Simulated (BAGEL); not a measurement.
**H2CO (formaldehyde): PBE0/def2-TZVPP (density fitting with qzvpp-jkfit)**

Aim: the energy change on altering one bond length of H2CO (formaldehyde) at PBE0/def2-TZVPP (density fitting with qzvpp-jkfit), from 2 runs. 

Program for the calculation: BAGEL 1.2.2.

**Measured values to compare with.**

NIST CCCBDB quotes, for the gas: dipole moment 2.33 D.

How close the calculation comes is told below.

## 1. The molecule

The species is H2CO (4 atoms), meant as a singlet with charge 0. SMILES: `C=O`. The coordinates come from a PBE0-D4/def2-TZVP relaxation.

Bond lengths: C1–O2 1.195 Å, C1–H3 1.109 Å, C1–H4 1.109 Å. Angles: O2–C1–H3 122.0°, O2–C1–H4 122.0°, H3–C1–H4 116.0°.

## 2. The energy at PBE0/def2-TZVPP (density fitting with qzvpp-jkfit)

Contents of calc.json:

```json
{ "bagel": [

{
  "title": "molecule",
  "basis": "tzvpp",
  "df_basis": "qzvpp-jkfit",
  "angstrom": true,
  "geometry": [
    { "atom": "C", "xyz": [      -0.002800,      -0.002200,      -0.003300 ] },
    { "atom": "O", "xyz": [       0.692000,       0.544400,       0.801300 ] },
    { "atom": "H", "xyz": [      -0.544800,       0.559700,      -0.790500 ] },
    { "atom": "H", "xyz": [      -0.144300,      -1.101900,      -0.007500 ] }
  ]
},

{ "title": "ks", "xc_func": "pbe0" },

{ "title": "print", "file": "orbitals.molden", "orbitals": true }

]}
```

On the command line:

```console
$ BAGEL_NUM_THREADS=1 BAGEL calc.json > calc.out
```

The program printed:

```text
* using 1 threads per process

  ===============================================================
  ===============================================================

  *** Geometry ***

  { "atom" : "C", "xyz" : [     -0.005291,     -0.004157,     -0.006236 ] },
  { "atom" : "O", "xyz" : [      1.307690,      1.028767,      1.514238 ] },
  { "atom" : "H", "xyz" : [     -1.029523,      1.057680,     -1.493829 ] },
  { "atom" : "H", "xyz" : [     -0.272687,     -2.082289,     -0.014173 ] },

  Number of auxiliary basis functions:      188

  Since a DF basis is specified, we compute 2- and 3-index integrals:
    o Being stored without compression. Storage requirement is 0.012 GB

  Number of basis functions:       90
  Number of electrons      :       16

    * METHOD: MOLECULE                             0.05

  *** Kohn-Sham DFT ***

    * Removing 5210 points whose weight is below 1.00e-10
    * Grid points: 54414

  === Nuclear Repulsion ===
    31.4580731864

       - DIIS with orbital gradients will be used.

  === KS iteration (pbe0 / tzvpp) ===
      0        -94.31687156          0.18018541           0.11
      1        -93.47268123          0.14268835           0.11
      2        -98.12401993          0.21067316           0.12
      3       -110.02300776          0.12792118           0.12
      4       -111.95437533          0.09673555           0.12
      5       -113.64651808          0.05652637           0.12
      6       -113.70908065          0.05290860           0.11
      7       -114.34499200          0.01906298           0.11
      8       -114.41918394          0.00075857           0.11
      9       -114.41932565          0.00033788           0.11
     10       -114.41934715          0.00005662           0.11
     11       -114.41934783          0.00000704           0.11
     12       -114.41934784          0.00000061           0.12
     13       -114.41934784          0.00000012           0.11
     14       -114.41934784          0.00000002           0.11
     15       -114.41934784          0.00000001           0.11
    * SCF iteration converged.

    * Permanent dipole moment:
           (    0.527887,     0.415242,     0.611303) a.u.

    * METHOD: KS                                   2.03

    * METHOD: PRINT                                0.01

  ===============================================================
```

It took 2.2 s on 1 thread of Arm Neoverse V2, shared host; peak memory 0.23 GiB.

## 3. The distorted shape, same level

Contents of input.json:

```json
{ "bagel" : [

{
  "title" : "molecule",
  "basis" : "tzvpp",
  "df_basis" : "qzvpp-jkfit",
  "angstrom" : "true",
  "geometry" : [
    { "atom" : "C", "xyz" : [    0.159805,   -0.170776,    0.232868 ] },
    { "atom" : "O", "xyz" : [    0.854605,    0.375824,    1.037468 ] },
    { "atom" : "H", "xyz" : [   -0.544800,    0.559700,   -0.790500 ] },
    { "atom" : "H", "xyz" : [    0.018305,   -1.270476,    0.228668 ] }
  ]
},
{ "title" : "ks", "xc_func" : "pbe0" },
{ "title" : "print", "file" : "orbitals.molden", "orbitals" : "true" }

]}
```

On the command line:

```console
$ BAGEL_NUM_THREADS=1 BAGEL input.json > input.out
```

The program printed:

```text
* using 1 threads per process

  ===============================================================
  ===============================================================

  *** Geometry ***

  { "atom" : "C", "xyz" : [      0.301988,     -0.322720,      0.440057 ] },
  { "atom" : "O", "xyz" : [      1.614969,      0.710204,      1.960530 ] },
  { "atom" : "H", "xyz" : [     -1.029523,      1.057680,     -1.493829 ] },
  { "atom" : "H", "xyz" : [      0.034591,     -2.400852,      0.432120 ] },

  Number of auxiliary basis functions:      188

  Since a DF basis is specified, we compute 2- and 3-index integrals:
    o Being stored without compression. Storage requirement is 0.012 GB

  Number of basis functions:       90
  Number of electrons      :       16

    * METHOD: MOLECULE                             0.04

  *** Kohn-Sham DFT ***

    * Removing 4841 points whose weight is below 1.00e-10
    * Grid points: 54783

  === Nuclear Repulsion ===
    30.4926835774

       - DIIS with orbital gradients will be used.

  === KS iteration (pbe0 / tzvpp) ===
      0        -94.33477509          0.17730246           0.12
      1        -93.07067898          0.13324040           0.12
      2        -98.17794727          0.19254118           0.12
      3       -109.90454133          0.12124448           0.12
      4       -112.43642755          0.08134831           0.12
      5       -113.73796334          0.04899014           0.12
      6       -114.24680295          0.02289329           0.12
      7       -114.36504405          0.01000543           0.12
      8       -114.38350359          0.00330707           0.12
      9       -114.38584341          0.00028547           0.12
     10       -114.38585832          0.00008116           0.11
     11       -114.38585975          0.00001236           0.11
     12       -114.38585978          0.00000177           0.11
     13       -114.38585978          0.00000026           0.11
     14       -114.38585978          0.00000007           0.12
     15       -114.38585978          0.00000003           0.11
     16       -114.38585978          0.00000000           0.11
    * SCF iteration converged.

    * Permanent dipole moment:
           (    0.408323,     0.519264,     0.440858) a.u.

    * METHOD: KS                                   2.19

    * METHOD: PRINT                                0.01

  ===============================================================
```

Run time: 2.4 s. Hardware: 1 thread of Arm Neoverse V2, shared host; peak memory 0.24 GiB.

## 4. Outcome

At PBE0/def2-TZVPP (density fitting with qzvpp-jkfit):

```
                                                         quantity          value
                                        first shape: total energy  -114.41935 Eh
                                       first shape: dipole moment         2.31 D
                                         first shape: HOMO energy       -7.82 eV
                                         first shape: LUMO energy       -1.25 eV
                                       first shape: HOMO–LUMO gap        6.56 eV
                                    distorted shape: total energy  -114.38586 Eh
                                   distorted shape: dipole moment         2.02 D
                                     distorted shape: HOMO energy       -7.82 eV
                                     distorted shape: LUMO energy       -1.35 eV
                                   distorted shape: HOMO–LUMO gap        6.47 eV
energy change with the C1–H3 bond stretched from 1.109 to 1.441 Å       0.911 eV
```

**Reading.** With the C1–H3 bond stretched from 1.109 to 1.441 Å the energy rises by 0.91 eV (87.9 kJ/mol). Experiment gives 2.33 D for the dipole moment (NIST CCCBDB), so the computed value is 0.02 D (0.9 %) too low.
